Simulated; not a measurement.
Rock-salt BaSe was calculated with B3LYP (VWN-RPA form) (PAW).

Run with plane-wave cutoff 460 eV, 8×8×8 k mesh, Fermi–Dirac smearing 0.01 eV, scalar-relativistic PAW data made under PBE.

The cell is scaled about its equilibrium volume:

```
V (Å³/atom)  P (GPa)  direct gap at Γ (eV)  smallest gap on the k mesh (eV)
-----------  -------  --------------------  -------------------------------
36.234          2.01                 4.464                            3.289
37.188          0.93                 4.339                            3.325
37.786          0.33                 4.264                            3.345
39.095         -0.82                 4.107                            3.383
40.049         -1.53                 4.000                            3.406
```

The fundamental gap (3.36 eV at the equilibrium volume, on the SCF mesh) lies elsewhere than Γ–Γ.

Measured, for comparison: band gap 3.42 eV (2 K, zero-point motion not removed, indirect Γ–X, single crystal, as cited; as tabulated in Sobolev et al. (2017), doi:10.1007/s10812-017-0427-1).

Spin–orbit coupling is not included.

The program is a first-principles code.
